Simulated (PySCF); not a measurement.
**SiCl2 (SMILES Cl[Si]Cl) at M06-2X/STO-6G**

Aim: the energy change on altering one bond length of SiCl2 at M06-2X/STO-6G, from 2 runs. Input form: a Python script.

The results are computed with PySCF 2.14.0.

12 further runs of the same task are left out: 4 that didn't finish, 8 set aside as unsound or not needed.

## (1) The structure to begin with

SiCl2: 3 atoms, total charge 0, spin state singlet. SMILES: `Cl[Si]Cl`. The coordinates come from a PBE0-D4/def2-TZVP relaxation.

Bond lengths: Cl1–Si2 2.077 Å, Si2–Cl3 2.077 Å. Angles: Cl1–Si2–Cl3 101.3°.

## (2) A single-point energy at M06-2X/STO-6G

Input file input.py:

```python
from pyscf import gto, dft

mol = gto.M(
    atom='''
Cl     0.555202     3.030743     0.638727
Si    -1.455278    -0.019653    -0.797464
Cl     0.900077    -3.011090     0.158737
''',
    basis='sto-6g',
    max_memory=1860,
    unit='bohr',
    charge=0,
    verbose=4,
)

mf = dft.RKS(mol)
mf.xc = 'm06-2x'
mf.grids.level = 5
mf.conv_tol = 1e-10
mf.kernel()
if not mf.converged:
    mf = mf.newton().run(mf.mo_coeff, mf.mo_occ)

etot = mf.e_tot
print('Final energy', etot)
```

On the command line:

```
OMP_NUM_THREADS=1 python input.py
```

What it wrote:

```text
PySCF version 2.14.0

[INPUT] num. atoms = 3
[INPUT] num. electrons = 48
[INPUT] charge = 0
[INPUT] spin (= nelec alpha-beta = 2S) = 0
[INPUT] symmetry False subgroup None
[INPUT] Mole.unit = bohr
[INPUT] Symbol           X                Y                Z      unit          X                Y                Z       unit  Magmom
[INPUT]  1 Cl     0.293800245857   1.603800127755   0.337999772399 AA    0.555202000000   3.030743000000   0.638727000000 Bohr   0.0
[INPUT]  2 Si    -0.770099953153  -0.010399919726  -0.421999775329 AA   -1.455278000000  -0.019653000000  -0.797464000000 Bohr   0.0
[INPUT]  3 Cl     0.476300236473  -1.593400208029   0.084000002930 AA    0.900077000000  -3.011090000000   0.158737000000 Bohr   0.0

nuclear repulsion = 168.861994371787
number of shells = 15
number of NR pGTOs = 162
number of NR cGTOs = 27
basis = sto-6g
ecp = {}

******** <class 'pyscf.dft.rks.RKS'> ********
method = RKS
initial guess = minao
damping factor = 0
level_shift factor = 0
DIIS = <class 'pyscf.scf.diis.CDIIS'>
diis_start_cycle = 1
diis_space = 8
diis_damp = 0
SCF conv_tol = 1e-10
SCF conv_tol_grad = None
SCF max_cycles = 50
direct_scf = True
direct_scf_tol = 1e-13
XC library pyscf.dft.libxc version 7.0.0
    S. Lehtola, C. Steigemann, M. J.T. Oliveira, and M. A.L. Marques.,  SoftwareX 7, 1–5 (2018)
XC functionals = m06-2x
    Y. Zhao and D. G. Truhlar.,  Theor. Chem. Acc. 120, 215 (2008)
    Y. Zhao and D. G. Truhlar.,  Theor. Chem. Acc. 120, 215 (2008)
radial grids:
    Treutler-Ahlrichs [JCP 102, 346 (1995); DOI:10.1063/1.469408] (M4) radial grids

becke partition: Becke, JCP 88, 2547 (1988); DOI:10.1063/1.454033
pruning grids: <function nwchem_prune>
grids dens level: 5
symmetrized grids: False
atomic radii adjust function: <function treutler_atomic_radii_adjust>
small_rho_cutoff = 0
Set gradient conv threshold to 1e-05
Initial guess from minao.
tot grids = 129648
init E= -1205.15117199484
  HOMO = -0.281597986767173  LUMO = -0.0336334591263976  gap/eV = 6.74746
cycle= 1 E= -1205.56599421696  delta_E= -0.415  |g|= 0.342  |ddm|= 2.22
  HOMO = -0.253138896830283  LUMO = -0.0521473320935009  gap/eV = 5.46926
cycle= 2 E= -1205.59816406378  delta_E= -0.0322  |g|= 0.31  |ddm|= 1.52
  HOMO = -0.252437151797719  LUMO = 0.0182672070605099  gap/eV = 7.36624
cycle= 3 E= -1205.64517712639  delta_E= -0.047  |g|= 0.0043  |ddm|= 0.63
  HOMO = -0.252441394055309  LUMO = 0.0225228980599993  gap/eV = 7.48216
cycle= 4 E= -1205.64519318817  delta_E= -1.61e-05  |g|= 0.000727  |ddm|= 0.0148
  HOMO = -0.25252469756738  LUMO = 0.0222041106397377  gap/eV = 7.47575
cycle= 5 E= -1205.64519385712  delta_E= -6.69e-07  |g|= 0.000159  |ddm|= 0.0035
  HOMO = -0.252531855076221  LUMO = 0.0221391348846603  gap/eV = 7.47418
cycle= 6 E= -1205.64519389021  delta_E= -3.31e-08  |g|= 2.03e-05  |ddm|= 0.000835
  HOMO = -0.252531368935175  LUMO = 0.0221322677726498  gap/eV = 7.47398
cycle= 7 E= -1205.64519389076  delta_E= -5.51e-10  |g|= 2.44e-06  |ddm|= 0.000101
  HOMO = -0.252531531982052  LUMO = 0.0221314228867148  gap/eV = 7.47396
cycle= 8 E= -1205.64519389077  delta_E= -5e-12  |g|= 1.79e-07  |ddm|= 9.32e-06
  HOMO = -0.252531532287227  LUMO = 0.0221313952351554  gap/eV = 7.47396
Extra cycle  E= -1205.64519389077  delta_E= 2.27e-13  |g|= 7.67e-08  |ddm|= 8.15e-07
converged SCF energy = -1205.64519389077
Final energy -1205.6451938907685
```

Run time: 4.2 s. Hardware: 1 thread of Arm Neoverse V2, shared host; peak memory 0.23 GiB.

## (3) The distorted shape

Input file run.py:

```python
from pyscf import gto, dft

system = gto.M(
    atom=[
    ('Cl', (-0.703348, 2.870235, -0.066811)),
    ('Si', (-1.767248, 1.256035, -0.826811)),
    ('Cl', (0.476300, -1.593400, 0.084000)),
],
    basis='sto-6g',
    charge=0,
    max_memory=1860,
    verbose=3,
)

mf = dft.RKS(system, xc='m06-2x')
mf.conv_tol = 1e-10
mf.grids.level = 5
mf.kernel()
if not mf.converged:
    mf = mf.newton().run(mf.mo_coeff, mf.mo_occ)

e_final = mf.e_tot
print('E = %.10f Eh' % e_final)
```

On the command line:

```
OMP_NUM_THREADS=1 python run.py
```

What it wrote:

```text
converged SCF energy = -1205.46807915973
E = -1205.4680791597 Eh
```

Wall time 6.6 s (1 thread of Arm Neoverse V2, shared host); peak memory 0.23 GiB.

## (4) What came out

Level: M06-2X/STO-6G.

| quantity | value |
| --- | --- |
| first shape: total energy | -1205.64519 Eh |
| first shape: dipole moment | 2.86 D |
| first shape: HOMO energy | -6.87 eV |
| first shape: LUMO energy | 0.60 eV |
| first shape: HOMO–LUMO gap | 7.47 eV |
| distorted shape: total energy | -1205.46808 Eh |
| distorted shape: dipole moment | 9.05 D |
| distorted shape: HOMO energy | -4.30 eV |
| distorted shape: LUMO energy | -1.24 eV |
| distorted shape: HOMO–LUMO gap | 3.06 eV |
| energy change with the Si2–Cl3 bond stretched from 2.077 to 3.739 Å | 4.820 eV |

One bond (distorted shape) is far stretched, which a spin-restricted single reference describes badly; a broken-symmetry solution may lie lower. With the Si2–Cl3 bond stretched from 2.077 to 3.739 Å the energy rises by 4.82 eV (111 kcal/mol). The first shape isn't relaxed at this level, so the change isn't measured from a minimum. A restricted reference can't describe the breaking bond well at this length. The minimal basis adds a large error of its own. Mulliken charges (first shape) run from -0.35 on Cl1 to +0.70 on Si2. Mulliken charges (distorted shape) run from -0.53 on Cl3 to +0.79 on Si2.
